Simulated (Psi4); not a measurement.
**HCN (hydrogen cyanide): CCSD(T)/cc-pVTZ**

Aim: the vertical ionisation energy of HCN (hydrogen cyanide) at CCSD(T)/cc-pVTZ, from 2 runs. 

The results are computed with Psi4 1.11.

1 further run of the same task is left out (set aside as unsound or not needed).

**Measured values to compare with.**

From NIST CCCBDB, for the gas: vertical ionisation energy 13.61 eV.

How close the calculation comes is told below.

### 1 The system as given

HCN has 3 atoms, charge 0, and is taken as a singlet. SMILES: `C#N`. The coordinates come from a PBE0-D4/def2-TZVP relaxation.

Bond lengths: C1–N2 1.146 Å, C1–H3 1.069 Å. Angles: N2–C1–H3 180.0°.

### 2 The energy at CCSD(T)/cc-pVTZ

input.json

```json
{
 "schema_name": "qcschema_input",
 "schema_version": 1,
 "molecule": {
  "schema_name": "qcschema_molecule",
  "schema_version": 2,
  "symbols": ["C", "N", "H"],
  "geometry": [-0.01058247, -0.04610932, -0.01058247, 0.47621098, 2.00499942, 0.48225811, -0.46562852, -1.9588901, -0.47148667],
  "molecular_charge": 0,
  "molecular_multiplicity": 1,
  "fix_symmetry": "c1"
 },
 "driver": "energy",
 "model": {
  "method": "ccsd(t)",
  "basis": "cc-pVTZ"
 },
 "keywords": {
  "puream": true,
  "e_convergence": 1e-09,
  "d_convergence": 1e-08,
  "scf_type": "pk",
  "num_frozen_docc": 2
 }
}
```

Run with:

```sh
$ psi4 --qcschema input.json -n 1 --memory 1600MB
```

stdout:

```text
Psi4 1.11 release

   => Loading Basis Set <=

    Name: CC-PVTZ
    Role: ORBITAL
    Keyword: BASIS

         ---------------------------------------------------------
                                   SCF
                              RHF Reference
                        1 Threads,   1525 MiB Core
         ---------------------------------------------------------

  ==> Geometry <==

    Molecular point group: c1
    Full point group: Cs

    Geometry (in Bohr), charge = 0, multiplicity = 1:

       Center              X                  Y                   Z               Mass
    ------------   -----------------  -----------------  -----------------  -----------------
         C            0.333734202130    -0.992384315216    -0.000000000000    12.000000000000
         N           -0.356460734738     1.059575166032     0.000000000000    14.003074004430
         H            0.979074334435    -2.905958461982    -0.000000000000     1.007825032230

  Running in c1 symmetry.

  Rotational constants: A = 31953483.78435  B =      1.50005  C =      1.50005 [cm^-1]
  Rotational constants: A = 957941344537.37085  B =  44970.40207  C =  44970.39996 [MHz]
  Nuclear repulsion =   24.044168538358168

  Charge       = 0
  Multiplicity = 1
  Electrons    = 14
  Nalpha       = 7
  Nbeta        = 7

  ==> Algorithm <==

  SCF Algorithm Type is PK.
  DIIS enabled.
  MOM disabled.
  Fractional occupation disabled.
  Guess Type is SAD.
  Energy threshold   = 1.00e-09
  Density threshold  = 1.00e-08
  Integral threshold = 1.00e-12

  ==> Primary Basis <==

  Basis Set: CC-PVTZ
    Blend: CC-PVTZ
    Number of shells: 26
    Number of basis functions: 74
    Number of Cartesian functions: 85
    Spherical Harmonics?: true
    Max angular momentum: 3

  ==> Integral Setup <==

  Using in-core PK algorithm.
   Calculation information:
      Number of atoms:                   3
      Number of AO shells:              26
      Number of primitives:             60
      Number of atomic orbitals:        85
      Number of basis functions:        74

      Integral cutoff                 1.00e-12
      Number of threads:                 1

  Performing in-core PK
  Using 7703400 doubles for integral storage.
  We computed 61776 shell quartets total.
  Whereas there are 61776 unique shell quartets.

  ==> DiskJK: Disk-Based J/K Matrices <==

    J tasked:                  Yes
    K tasked:                  Yes
    wK tasked:                  No
    Memory [MiB]:             1144
    Schwarz Cutoff:          1E-12

  Minimum eigenvalue in the overlap matrix is 1.0667027660E-03.
  Reciprocal condition number of the overlap matrix is 2.2278477548E-04.
    Using symmetric orthogonalization.

  ==> Pre-Iterations <==

  SCF Guess: Superposition of Atomic Densities via on-the-fly atomic UHF (no occupation information).

   -------------------------
    Irrep   Nso     Nmo
   -------------------------
     A         74      74
   -------------------------
    Total      74      74
   -------------------------

  ==> Iterations <==

                        Total Energy        Delta E     RMS |[F,P]|

   @RHF iter SAD:   -91.96737926314077   -9.19674e+01   0.00000e+00
   @RHF iter   1:   -92.85513144179288   -8.87752e-01   4.59623e-03 DIIS/ADIIS
   @RHF iter   2:   -92.87360846925407   -1.84770e-02   3.99241e-03 DIIS/ADIIS
   @RHF iter   3:   -92.90860877497546   -3.50003e-02   2.89687e-04 DIIS/ADIIS
   @RHF iter   4:   -92.90892658987215   -3.17815e-04   9.98181e-05 DIIS
   @RHF iter   5:   -92.90896189652361   -3.53067e-05   2.03670e-05 DIIS
   @RHF iter   6:   -92.90896428638774   -2.38986e-06   5.18362e-06 DIIS
   @RHF iter   7:   -92.90896438477377   -9.83860e-08   1.06564e-06 DIIS
   @RHF iter   8:   -92.90896438855127   -3.77750e-09   1.13440e-07 DIIS
   @RHF iter   9:   -92.90896438860571   -5.44418e-11   1.48717e-08 DIIS
   @RHF iter  10:   -92.90896438860653   -8.24230e-13   1.53524e-09 DIIS
  Energy and wave function converged.

  ==> Post-Iterations <==

    Orbital Energies [Eh]
    ---------------------

    Doubly Occupied:

       1A    -15.595243     2A    -11.288030     3A     -1.238950
       4A     -0.809514     5A     -0.580495     6A     -0.497833
       7A     -0.497833

    Virtual:

       8A      0.141879     9A      0.169365    10A      0.169365
      11A      0.240973    12A      0.446518    13A      0.446518
      14A      0.475647    15A      0.564911    16A      0.622252
      17A      0.714903    18A      0.714903    19A      0.810572
      20A      0.810572    21A      0.865533    22A      0.865533
      23A      0.983517    24A      1.199030    25A      1.389367
      26A      1.389368    27A      1.422317    28A      1.422317
      29A      1.602893    30A      1.772179    31A      1.924080
      32A      1.924080    33A      2.085015    34A      2.332773
      35A      2.332773    36A      2.489127    37A      2.861404
      38A      2.929057    39A      2.929057    40A      2.932426
      41A      2.932426    42A      3.038169    43A      3.038170
      44A      3.229949    45A      3.229949    46A      3.457250
      47A      3.457257    48A      3.470617    49A      3.578998
      50A      3.578999    51A      3.834472    52A      3.834472
      53A      4.036878    54A      4.316948    55A      4.316949
      56A      4.327606    57A      4.327606    58A      4.383870
      59A      4.928807    60A      4.928807    61A      4.960733
      62A      4.960733    63A      5.055649    64A      5.055649
      65A      5.094716    66A      5.462678    67A      5.679578
      68A      5.679578    69A      6.153120    70A      6.641603
      71A      6.641604    72A      6.927340    73A      8.685220
      74A     15.385652

    Final Occupation by Irrep:
              A
    DOCC [     7 ]
    NA   [     7 ]
    NB   [     7 ]

  @RHF Final Energy:   -92.90896438860653

   => Energetics <=

    Nuclear Repulsion Energy =             24.0441685383581678
    One-Electron Energy =                -172.8904715666775473
    Two-Electron Energy =                  55.9373386397128414
    Total Energy =                        -92.9089643886065346

Computation Completed

Properties will be evaluated at   0.000000,   0.000000,   0.000000 [a0]

Properties computed using the SCF density matrix

 Multipole Moments:

 ------------------------------------------------------------------------------------
     Multipole            Electronic (a.u.)      Nuclear  (a.u.)        Total (a.u.)
 ------------------------------------------------------------------------------------

 L = 1.  Multiply by 2.5417464519 to convert [e a0] to [Debye]
 Dipole X            :         -0.0775541            0.4862544            0.4087003
 Dipole Y            :          0.2295145           -1.4432382           -1.2137237
 Dipole Z            :          0.0000000           -0.0000000            0.0000000
 Magnitude           :                                                    1.2806878

 ------------------------------------------------------------------------------------

	total time  =          2 seconds =       0.03 minutes
 MINTS: Wrapper to libmints.

   Calculation information:
      Number of threads:                 1
      Number of atoms:                   3
      Number of AO shells:              26
      Number of SO shells:              26
      Number of primitives:             60
      Number of atomic orbitals:        85
      Number of basis functions:        74

      Number of irreps:                  1
      Integral cutoff                 1.00e-12
      Number of functions per irrep: [  74 ]

 OEINTS: Overlap, kinetic, potential, dipole, and quadrupole integrals
         stored in file 35.

      Computing two-electron integrals...done
      Computed 1872317 non-zero two-electron integrals.
        Stored in file 33.

	Wfn Parameters:
	--------------------
	Wavefunction         = CCSD_T
	Number of irreps     = 1
	Number of MOs        = 74
	Number of active MOs = 72
	AO-Basis             = NONE
	Semicanonical        = false
	Reference            = RHF
	Print Level          = 1

	IRREP	# MOs	# FZDC	# DOCC	# SOCC	# VIRT	# FZVR
	-----	-----	------	------	------	------	------
	 A	   74	    2	    5	    0	    67	    0
	Transforming integrals...
	IWL integrals will be deleted.
	(OO|OO)...
	Presorting SO-basis two-electron integrals.
	Sorting File: SO Ints (nn|nn) nbuckets = 1
	Constructing frozen core operators
	Starting first half-transformation.
	Sorting half-transformed integrals.
	First half integral transformation complete.
	Starting second half-transformation.
	Two-electron integral transformation complete.
	(OO|OV)...
	Starting second half-transformation.
	Two-electron integral transformation complete.
	(OO|VV)...
	Starting second half-transformation.
	Two-electron integral transformation complete.
	(OV|OO)...
	Starting first half-transformation.
	Sorting half-transformed integrals.
	First half integral transformation complete.
	Starting second half-transformation.
	Two-electron integral transformation complete.
	(OV|OV)...
	Starting second half-transformation.
	Two-electron integral transformation complete.
	(OV|VV)...
	Starting second half-transformation.
	Two-electron integral transformation complete.
	(VV|OO)...
	Starting first half-transformation.
	Sorting half-transformed integrals.
	First half integral transformation complete.
	Starting second half-transformation.
	Two-electron integral transformation complete.
	(VV|OV)...
	Starting second half-transformation.
	Two-electron integral transformation complete.
	(VV|VV)...
	Starting second half-transformation.
	Two-electron integral transformation complete.
	Frozen core energy     =    -88.72197044181817

	Size of irrep 0 of <ab|cd> integrals:     20.151 (MW) /    161.209 (MB)
	Total:                                    20.151 (MW) /    161.209 (MB)

	Size of irrep 0 of <ia|bc> integrals:      1.504 (MW) /     12.031 (MB)
	Total:                                     1.504 (MW) /     12.031 (MB)

	Size of irrep 0 of tijab amplitudes:       0.112 (MW) /      0.898 (MB)
	Total:                                     0.112 (MW) /      0.898 (MB)

	Nuclear Rep. energy          =     24.04416853835817
	SCF energy                   =    -92.90896438860653
	One-electron energy          =    -49.21307696958558
	Two-electron energy          =     20.98191448443902
	Reference energy             =    -92.90896438860656

	total time  =          4 seconds =       0.07 minutes
            **************************
            *                        *
            *        CCENERGY        *
            *                        *
            **************************

    Nuclear Rep. energy (wfn)     =   24.044168538358168
    SCF energy          (wfn)     =  -92.908964388606535
    Reference energy    (file100) =  -92.908964388606563

    Input parameters:
    -----------------
    Wave function   =     CCSD_T
    Reference wfn   =     RHF
    Brueckner       =     No
    Memory (Mbytes) =     1600.0
    Maxiter         =     50
    R_Convergence   =     1.0e-07
    E_Convergence   =     1.0e-09
    Restart         =     Yes
    DIIS            =     Yes
    AO Basis        =     NONE
    ABCD            =     NEW
    Cache Level     =     2
    Cache Type      =     LOW
    Print Level     =     1
    Num. of threads =     1
    # Amps to Print =     10
    Print MP2 Amps? =     No
    Analyze T2 Amps =     No
    Print Pair Ener =     No
    Local CC        =     No
    SCS-MP2         =     False
    SCSN-MP2        =     False
    SCS-CCSD        =     False

MP2 correlation energy -0.3436939169367721
                Solving CC Amplitude Equations
                ------------------------------
  Iter             Energy              RMS        T1Diag      D1Diag    New D1Diag    D2Diag
  ----     ---------------------    ---------   ----------  ----------  ----------   --------
     0        -0.343693916936772    0.000e+00    0.000000    0.000000    0.000000    0.164145
     1        -0.333897064833323    5.851e-02    0.012287    0.025060    0.025060    0.158623
     2        -0.345200774212378    2.379e-02    0.012000    0.024381    0.024381    0.168968
     3        -0.347881423919337    9.477e-03    0.013887    0.027958    0.027958    0.174713
     4        -0.348030003136443    2.595e-03    0.013977    0.028150    0.028150    0.176127
     5        -0.348145012038431    9.176e-04    0.014025    0.028180    0.028180    0.176672
     6        -0.348154162302831    2.044e-04    0.014013    0.028156    0.028156    0.176741
     7        -0.348155691169682    4.767e-05    0.014008    0.028145    0.028145    0.176748
     8        -0.348156748598648    1.248e-05    0.014007    0.028144    0.028144    0.176751
     9        -0.348156710130492    3.082e-06    0.014007    0.028144    0.028144    0.176751
    10        -0.348156594235481    8.789e-07    0.014007    0.028144    0.028144    0.176751
    11        -0.348156643646174    2.875e-07    0.014007    0.028144    0.028144    0.176751
    12        -0.348156630666908    8.553e-08    0.014007    0.028144    0.028144    0.176751
    13        -0.348156634415890    3.113e-08    0.014007    0.028144    0.028144    0.176751
    14        -0.348156633948530    9.267e-09    0.014007    0.028144    0.028144    0.176751
    15        -0.348156633883246    4.102e-09    0.014007    0.028144    0.028144    0.176751

    Iterations converged.

    Largest TIA Amplitudes:
              3   5         0.0184928276
              4   4         0.0184928228
              4  17         0.0124084254
              3  18         0.0124084220
              2   0         0.0107108245
              3   9        -0.0091900567
              4  10         0.0091900529
              2   7         0.0090047265
              3  14        -0.0087484629
              4  13        -0.0087484587

    Largest TIjAb Amplitudes:
      3   3   2   2        -0.0853400891
      4   4   1   1        -0.0853398135
      3   4   2   1        -0.0536527069
      4   3   1   2        -0.0536527069
      3   3   2   9        -0.0362377330
      3   3   9   2        -0.0362377330
      4   4   1  10         0.0362376388
      4   4  10   1         0.0362376388
      1   1   7   7        -0.0322535242
      3   3   5   5        -0.0284523530

    SCF energy       (wfn)                    =  -92.908964388606535
    Reference energy (file100)                =  -92.908964388606563

    Opposite-spin MP2 correlation energy      =   -0.259339713553080
    Same-spin MP2 correlation energy          =   -0.084354203383692
    Singles MP2 correlation energy            =   -0.000000000000000
    MP2 correlation energy                    =   -0.343693916936772
      * MP2 total energy                      =  -93.252658305543335

    Opposite-spin CCSD correlation energy     =   -0.277336231270609
    Same-spin CCSD correlation energy         =   -0.070820402612637
    Singles CCSD correlation energy           =    0.000000000000000
    CCSD correlation energy                   =   -0.348156633883246
      * CCSD total energy                     =  -93.257121022489812

            **************************
            *                        *
            *        CCTRIPLES       *
            *                        *
            **************************

    Wave function   =    CCSD_T
    Reference wfn   =      RHF

    Nuclear Rep. energy (wfn)                =   24.044168538358168
    SCF energy          (wfn)                =  -92.908964388606535
    Reference energy    (file100)            =  -92.908964388606563
    CCSD energy         (file100)            =   -0.348156633883246
    Total CCSD energy   (file100)            =  -93.257121022489812

    Number of ijk index combinations:               35
    Approx. words needed per explicit thread:         1203052
    Number of threads for explicit ijk threading:    1

    MKL num_threads set to 1 for explicit threading.

    (T) energy                                =   -0.017637611023288
      * CCSD(T) total energy                  =  -93.274758633513102

    Psi4 run time: 0:00:15.74
```

The result, in JSON:

```text
{
 "driver": "energy",
 "model": {
  "method": "ccsd(t)",
  "basis": "cc-pVTZ"
 },
 "success": true,
 "return_result": -93.2747586335131,
 "properties": {
  "calcinfo_nbasis": 74,
  "calcinfo_nmo": 74,
  "calcinfo_nalpha": 7,
  "calcinfo_nbeta": 7,
  "calcinfo_natom": 3,
  "nuclear_repulsion_energy": 24.044168538358168,
  "return_energy": -93.2747586335131,
  "scf_one_electron_energy": -172.89047156667755,
  "scf_two_electron_energy": 55.93733863971284,
  "scf_dipole_moment": [0.4087002717210332, -1.2137237026514551, 5.645312173855186e-13],
  "scf_total_energy": -92.90896438860653,
  "scf_iterations": 10,
  "mp2_same_spin_correlation_energy": -0.08435420338369176,
  "mp2_opposite_spin_correlation_energy": -0.25933971355308033,
  "mp2_singles_energy": -3.7303393877443354e-27,
  "mp2_doubles_energy": -0.3436939169367721,
  "mp2_correlation_energy": -0.3436939169367721,
  "mp2_total_energy": -93.25265830554333,
  "ccsd_same_spin_correlation_energy": -0.07082040261263722,
  "ccsd_opposite_spin_correlation_energy": -0.2773362312706086,
  "ccsd_singles_energy": 0.0,
  "ccsd_doubles_energy": -0.3481566338832458,
  "ccsd_correlation_energy": -0.34815663388324564,
  "ccsd_total_energy": -93.25712102248981,
  "ccsd_iterations": 15,
  "ccsd_prt_pr_correlation_energy": -0.3657942449065339,
  "ccsd_prt_pr_total_energy": -93.2747586335131
 }
}
```

Run time: 18 s. Hardware: 1 thread of Intel Xeon Platinum 8259CL at 2.50GHz (Skylake/Cascade Lake), shared host; peak memory 0.52 GiB.

(Part 1 of 2 ends here.)
